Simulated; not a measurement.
# The lithium atom (doublet): density functionals in cc-pVTZ, part 2 of 2

Gaussian basis; cc-pVTZ, all electrons in the functionals, frozen cores in the correlation of double hybrids and RPA. Earlier steps stand in the parts before.

### 11 r2SCAN0 (unrestricted)

in.yaml

```yaml
crystal:
  periodic: [false, false, false]
  atoms:
    - {symbol: Li, position_ang: [0.000000, 0.000000, 0.000000]}
basis:
  gaussian: {orbitals: cc-pVTZ}
magnetization: {spin_polarized: true, initial_magnetization: 1}
hamiltonian: {xc: {name: r2SCAN0}}
```

Started as:

```console
$ dft run in.yaml --threads 1 --pin off --events-out ev --progress --plain --max-ram 2393MiB
```

Standard output:

```text
Functional definition: r2SCAN0
  name "r2SCAN0"
  cite "Bursch, Neugebauer, Ehlert & Grimme, J. Chem. Phys. 156, 134105 (2022) doi:10.1063/5.0086040"
  cite "Furness, Kaplan, Ning, Perdew & Sun, J. Phys. Chem. Lett. 11, 8208 (2020) doi:10.1021/acs.jpclett.0c02405"
  cite "Furness, Kaplan, Ning, Perdew & Sun, J. Phys. Chem. Lett. 11, 9248 (2020) doi:10.1021/acs.jpclett.0c03077"
  parent r2scan
  parameter a = 0.25
  parameter k0 = 0.174
  parameter k1 = 0.065
  parameter a1 = 4.9479
  exchange = (1 - a)*r2scan_x(k0 = k0, k1 = k1, a1 = a1) + a*exact_x
  correlation = r2scan_c
128 factors; their error is unknown
mean field evaluation 1: about -203.5080 eV, gradient 4.2e-1 eV
mean field evaluation 2: about -203.5142 eV, gradient 1.0e-1 eV
mean field evaluation 4: about -203.5117 eV, gradient 3.2e-2 eV
mean field evaluation 8: about -203.5117 eV, gradient 1.9e-5 eV
mean field -203.51173237 eV, -7.4789182195 hartree, gradient 2.3e-5 eV, S^2 0.750016; 0 other end points of the search recorded, 0 dependent functions left out
reference -203.51175055 eV, -7.4789188876 hartree; 2, 1 occupied and 28, 29 virtual orbitals, 128 factors
Total energy: -203.51175055 eV, -7.4789188876 hartree
```

Run time: 0.88 s. Hardware: 1 thread of AMD EPYC 7R43, shared host.

From the report: ⟨S²⟩ of the determinant 0.750 (pure doublet: 0.75).

### 12 BHLYP (unrestricted)

Changes to in.yaml since step 11:

```diff
@@ -7,2 +7,2 @@
 magnetization: {spin_polarized: true, initial_magnetization: 1}
-hamiltonian: {xc: {name: r2SCAN0}}
+hamiltonian: {xc: {name: BHLYP}}
```

Launched as before.

Standard output:

```text
Functional definition: BHLYP
  name "BHLYP"
  cite "Becke, J. Chem. Phys. 98, 1372 (1993) doi:10.1063/1.464304"
  cite "Becke, Phys. Rev. A 38, 3098 (1988) doi:10.1103/PhysRevA.38.3098"
  cite "Lee, Yang & Parr, Phys. Rev. B 37, 785 (1988) doi:10.1103/PhysRevB.37.785"
  parameter a = 0.5
  exchange = (1 - a)*b88_x + a*exact_x
  correlation = lyp_c
128 factors; their error is unknown
mean field evaluation 1: about -203.6253 eV, gradient 5.4e-1 eV
mean field evaluation 2: about -203.6363 eV, gradient 1.7e-1 eV
mean field evaluation 4: about -203.6357 eV, gradient 6.7e-3 eV
mean field evaluation 8: about -203.6357 eV, gradient 6.3e-6 eV
mean field -203.63574679 eV, -7.4834756652 hartree, gradient 6.3e-6 eV, S^2 0.750019; 0 other end points of the search recorded, 0 dependent functions left out
reference -203.63586307 eV, -7.4834799385 hartree; 2, 1 occupied and 28, 29 virtual orbitals, 128 factors
Total energy: -203.63586307 eV, -7.4834799385 hartree
```

It took 0.64 s on 1 thread of AMD EPYC 7R43, shared host.

From the report: ⟨S²⟩ of the determinant 0.750 (pure doublet: 0.75).

### 13 CAM-B3LYP (unrestricted)

Changes to in.yaml since step 12:

```diff
@@ -7,2 +7,2 @@
 magnetization: {spin_polarized: true, initial_magnetization: 1}
-hamiltonian: {xc: {name: BHLYP}}
+hamiltonian: {xc: {name: CAM-B3LYP}}
```

Same command.

Standard output, cut to the lines that bear on the results:

```text
Functional definition: CAM-B3LYP
  name "CAM-B3LYP"
  cite "Yanai, Tew & Handy, Chem. Phys. Lett. 393, 51 (2004) doi:10.1016/j.cplett.2004.06.011"
  cite "Iikura, Tsuneda, Yanai & Hirao, J. Chem. Phys. 115, 3540 (2001) doi:10.1063/1.1383587"
  cite "Becke, Phys. Rev. A 38, 3098 (1988) doi:10.1103/PhysRevA.38.3098"
  cite "Lee, Yang & Parr, Phys. Rev. B 37, 785 (1988) doi:10.1103/PhysRevB.37.785"
  cite "Vosko, Wilk & Nusair, Can. J. Phys. 58, 1200 (1980) doi:10.1139/p80-159"
[...]
  # Exact exchange under (alpha + beta erf(omega r))/r, Becke's under what is left of 1/r.
[...]
128 factors; their error is unknown
101 factors; integrals over basis functions are off by at most 8.9e-5 eV
[...]
mean field -203.28034558 eV, -7.4704149115 hartree, gradient 4.3e-5 eV, S^2 0.750008; 0 other end points of the search recorded, 0 dependent functions left out
reference -203.28042775 eV, -7.4704179312 hartree; 2, 1 occupied and 28, 29 virtual orbitals, 128 factors
Total energy: -203.28042775 eV, -7.4704179312 hartree
```

It took 0.76 s on 1 thread of AMD EPYC 7R43, shared host.

From the report: ⟨S²⟩ of the determinant 0.750 (pure doublet: 0.75).

### 14 wB97X-V (unrestricted)

Changes to in.yaml since step 13:

```diff
@@ -7,2 +7,2 @@
 magnetization: {spin_polarized: true, initial_magnetization: 1}
-hamiltonian: {xc: {name: CAM-B3LYP}}
+hamiltonian: {xc: {name: wB97X-V}}
```

Same command.

Standard output, cut to the lines that bear on the results:

```text
Functional definition: wB97X-V
  name "wB97X-V"
  cite "Mardirossian & Head-Gordon, Phys. Chem. Chem. Phys. 16, 9904 (2014) doi:10.1039/C3CP54374A"
  cite "Becke, J. Chem. Phys. 107, 8554 (1997) doi:10.1063/1.475007"
  cite "Vydrov & Van Voorhis, J. Chem. Phys. 133, 244103 (2010) doi:10.1063/1.3521275"
[...]
      + integral(e_c_pw_opposite_spin*poly(b97_u_opposite, cos0, cos1)) + vv10(b, c)
128 factors; their error is unknown
100 factors; integrals over basis functions are off by at most 6.4e-5 eV
[...]
mean field -203.49849519 eV, -7.4784317621 hartree, gradient 9.3e-6 eV, S^2 0.750004; 0 other end points of the search recorded, 0 dependent functions left out
reference -203.49849751 eV, -7.4784318472 hartree; 2, 1 occupied and 28, 29 virtual orbitals, 128 factors
Total energy: -203.49849751 eV, -7.4784318472 hartree
```

It took 1.5 s on 1 thread of AMD EPYC 7R43, shared host.

From the report: ⟨S²⟩ of the determinant 0.750 (pure doublet: 0.75).

### 15 wB97M-V (unrestricted)

Changes to in.yaml since step 14:

```diff
@@ -7,2 +7,3 @@
 magnetization: {spin_polarized: true, initial_magnetization: 1}
-hamiltonian: {xc: {name: wB97X-V}}
+hamiltonian: {xc: {name: wB97M-V}}
+output: {orbitals: {seedname: orbitals}}
```

Same command.

Standard output, cut to the lines that bear on the results:

```text
Functional definition: wB97M-V
  name "wB97M-V"
  cite "Mardirossian & Head-Gordon, J. Chem. Phys. 144, 214110 (2016) doi:10.1063/1.4952647"
  cite "Becke, J. Chem. Phys. 107, 8554 (1997) doi:10.1063/1.475007"
  cite "Vydrov & Van Voorhis, J. Chem. Phys. 133, 244103 (2010) doi:10.1063/1.3521275"
  # Of w^i u^j: cxij and so on, Table III.
[...]
  gx(w, u) = 1 - cx + cx01*u + cx10*w
  gss(w, u) = css00 + css04*u^4 + css10*w + css20*w^2 + css43*w^4*u^3
  gos(w, u) = cos00 + cos10*w + (cos20 + cos21*u)*w^2 + (cos60 + cos61*u)*w^6
[...]
      + integral(e_c_pw_mod_opposite_spin*gos(b97_w_opposite, b97_u_opposite)) + vv10(b, c)
128 factors; their error is unknown
100 factors; integrals over basis functions are off by at most 6.4e-5 eV
[...]
mean field -203.30388294 eV, -7.4712798939 hartree, gradient 3.5e-5 eV, S^2 0.750013; 0 other end points of the search recorded, 0 dependent functions left out
reference -203.30391187 eV, -7.4712809570 hartree; 2, 1 occupied and 28, 29 virtual orbitals, 128 factors
Total energy: -203.30391187 eV, -7.4712809570 hartree
```

It took 1.8 s on 1 thread of AMD EPYC 7R43, shared host.

From the report: ⟨S²⟩ of the determinant 0.750 (pure doublet: 0.75).

### 16 HSE06 (unrestricted)

Changes to in.yaml since step 15:

```diff
@@ -7,3 +7,2 @@
 magnetization: {spin_polarized: true, initial_magnetization: 1}
-hamiltonian: {xc: {name: wB97M-V}}
-output: {orbitals: {seedname: orbitals}}
+hamiltonian: {xc: {name: HSE06}}
```

Launched as before.

Standard output, cut to the lines that bear on the results:

```text
Functional definition: HSE06
  name "HSE06"
  cite "Heyd, Scuseria & Ernzerhof, J. Chem. Phys. 118, 8207 (2003) doi:10.1063/1.1564060"
  cite "Krukau, Vydrov, Izmaylov & Scuseria, J. Chem. Phys. 125, 224106 (2006) doi:10.1063/1.2404663"
  cite "Heyd & Scuseria, J. Chem. Phys. 120, 7274 (2004) doi:10.1063/1.1668634"
  cite "Ernzerhof & Perdew, J. Chem. Phys. 109, 3313 (1998) doi:10.1063/1.476928"
  cite "Perdew, Burke & Ernzerhof, Phys. Rev. Lett. 77, 3865 (1996) doi:10.1103/PhysRevLett.77.3865"
  parent pbe
[...]
  # The whole range is PBE's own exchange, as in plane waves. The composition of these papers is wPBEh.
[...]
128 factors; their error is unknown
27 factors; integrals over basis functions are off by at most 2.8e-5 eV
[...]
mean field -203.14387235 eV, -7.4653996129 hartree, gradient 5.5e-6 eV, S^2 0.750001; 0 other end points of the search recorded, 0 dependent functions left out
reference -203.14390625 eV, -7.4654008587 hartree; 2, 1 occupied and 28, 29 virtual orbitals, 128 factors
Total energy: -203.14390625 eV, -7.4654008587 hartree
```

Wall time 0.6 s (1 thread of AMD EPYC 7R43, shared host).

From the report: ⟨S²⟩ of the determinant 0.750 (pure doublet: 0.75).

### 17 B2PLYP (unrestricted)

Changes to in.yaml since step 16:

```diff
@@ -7,2 +7,3 @@
 magnetization: {spin_polarized: true, initial_magnetization: 1}
-hamiltonian: {xc: {name: HSE06}}
+hamiltonian: {xc: {name: B2PLYP}}
+correlation: {electrons: outside_noble_gas}
```

Launched as before.

Standard output, cut to the lines that bear on the results:

```text
Functional definition: B2PLYP
  name "B2PLYP"
  cite "Grimme, J. Chem. Phys. 124, 034108 (2006) doi:10.1063/1.2148954"
  cite "Becke, Phys. Rev. A 38, 3098 (1988) doi:10.1103/PhysRevA.38.3098"
  cite "Lee, Yang & Parr, Phys. Rev. B 37, 785 (1988) doi:10.1103/PhysRevB.37.785"
[...]
164 factors; integrals over basis functions are off by at most 1.3e-4 eV
[...]
mean field -203.24545449 eV, -7.4691326879 hartree, gradient 5.8e-6 eV, S^2 0.750015; 0 other end points of the search recorded, 0 dependent functions left out
1 core orbitals not correlated: weight in the atoms' cores, before any rotation towards them, 1.000 or more for the frozen orbitals, at most 0.000 for the correlated occupied ones
reference -203.24556399 eV, -7.4691367117 hartree; 1, 0 occupied and 28, 29 virtual orbitals, 164 factors
second order 0.00000000 eV of doubles, -0.00000000 eV of singles
Total energy: -203.24556399 eV, -7.4691367117 hartree
```

It took 0.54 s on 1 thread of AMD EPYC 7R43, shared host.

From the report: ⟨S²⟩ of the determinant 0.750 (pure doublet: 0.75).

### 18 PBE-QIDH (unrestricted)

Changes to in.yaml since step 17:

```diff
@@ -7,3 +7,3 @@
 magnetization: {spin_polarized: true, initial_magnetization: 1}
-hamiltonian: {xc: {name: B2PLYP}}
+hamiltonian: {xc: {name: PBE-QIDH}}
 correlation: {electrons: outside_noble_gas}
```

Launched as before.

Standard output, cut to the lines that bear on the results:

```text
Functional definition: PBE-QIDH
  name "PBE-QIDH"
  cite "Brémond, Sancho-García, Pérez-Jiménez & Adamo, J. Chem. Phys. 141, 031101 (2014) doi:10.1063/1.4890314"
  cite "Perdew, Burke & Ernzerhof, Phys. Rev. Lett. 77, 3865 (1996) doi:10.1103/PhysRevLett.77.3865"
[...]
164 factors; integrals over basis functions are off by at most 1.3e-4 eV
[...]
mean field -202.98938487 eV, -7.4597223028 hartree, gradient 3.9e-6 eV, S^2 0.750008; 0 other end points of the search recorded, 0 dependent functions left out
1 core orbitals not correlated: weight in the atoms' cores, before any rotation towards them, 1.000 or more for the frozen orbitals, at most 0.000 for the correlated occupied ones
reference -202.98939524 eV, -7.4597226840 hartree; 1, 0 occupied and 28, 29 virtual orbitals, 164 factors
second order 0.00000000 eV of doubles, -0.00000000 eV of singles
Total energy: -202.98939524 eV, -7.4597226840 hartree
```

Wall time 0.57 s (1 thread of AMD EPYC 7R43, shared host).

From the report: ⟨S²⟩ of the determinant 0.750 (pure doublet: 0.75).

### 19 RPA-PBE

in.yaml

```yaml
crystal:
  periodic: [false, false, false]
  atoms:
    - {symbol: Li, position_ang: [0.000000, 0.000000, 0.000000]}
basis:
  gaussian: {orbitals: cc-pVTZ}
magnetization: {spin_polarized: true, initial_magnetization: 1}
hamiltonian: {xc: {name: PBE}}
correlation: {method: rpa, electrons: outside_noble_gas}
```

Same command.

Standard output:

```text
Functional definition: PBE
  name "PBE"
  cite "Perdew, Burke & Ernzerhof, Phys. Rev. Lett. 77, 3865 (1996) doi:10.1103/PhysRevLett.77.3865"
  parent pbe
  parameter kappa = 0.804
  parameter beta = 0.06672455060314922
  exchange = pbe_x(kappa = kappa, mu = beta*pi^2/3)
  correlation = pbe_c(beta = beta)
164 factors; integrals over basis functions are off by at most 1.3e-4 eV
mean field evaluation 1: about -203.0225 eV, gradient 2.8e-1 eV
mean field evaluation 2: about -203.0223 eV, gradient 2.7e-1 eV
mean field evaluation 4: about -203.0227 eV, gradient 3.3e-3 eV
mean field evaluation 8: about -203.0227 eV, gradient 1.9e-5 eV
mean field -203.02273789 eV, -7.4609480037 hartree, gradient 5.3e-7 eV, S^2 0.750000; 0 other end points of the search recorded, 0 dependent functions left out
1 core orbitals not correlated: weight in the atoms' cores, before any rotation towards them, 1.000 or more for the frozen orbitals, at most 0.000 for the correlated occupied ones
reference -202.23124098 eV, -7.4318610286 hartree; 1, 0 occupied and 28, 29 virtual orbitals, 164 factors
Total energy: -202.82114229 eV, -7.4535395019 hartree
```

It took 0.54 s on 1 thread of AMD EPYC 7R43, shared host.

From the report: ⟨S²⟩ of the determinant 0.750 (pure doublet: 0.75).

### 20 Side by side

```tsv
functional	energy (eV)	⟨S²⟩	time
SPW92	-199.8004	0.750	0.33 s
PBE	-203.0228	0.750	0.54 s
BLYP	-203.5713	0.750	0.45 s
revPBE	-203.6974	0.750	0.52 s
r2SCAN	-203.5183	0.750	1.4 s
B97M-V	-204.2752	0.750	3.8 s
PBE0	-203.1762	0.750	0.58 s
B3LYP	-203.8681	0.750	0.67 s
r2SCANh	-203.5156	0.750	1.2 s
r2SCAN0	-203.5118	0.750	0.88 s
BHLYP	-203.6359	0.750	0.64 s
CAM-B3LYP	-203.2804	0.750	0.76 s
wB97X-V	-203.4985	0.750	1.5 s
wB97M-V	-203.3039	0.750	1.8 s
HSE06	-203.1439	0.750	0.6 s
B2PLYP	-203.2456	0.750	0.54 s
PBE-QIDH	-202.9894	0.750	0.57 s
RPA-PBE	-202.8211	0.750	0.54 s
```

Orbital levels of the runs that wrote orbitals: PBE HOMO -3.22, LUMO -1.34 eV; PBE0 HOMO -3.83, LUMO -0.82 eV; wB97M-V HOMO -4.74, LUMO 0.26 eV.

### 21 What came out

What follows sums up all 2 parts.

| quantity | value |
| --- | --- |
| spread of total energies | 4.5 eV |
| quickest, slowest | SPW92 0.33 s, B97M-V 3.8 s |

Total energies of different functionals can't be ranked; only differences within one functional count. These atomic energies are the zero for atomisation energies at the same level.
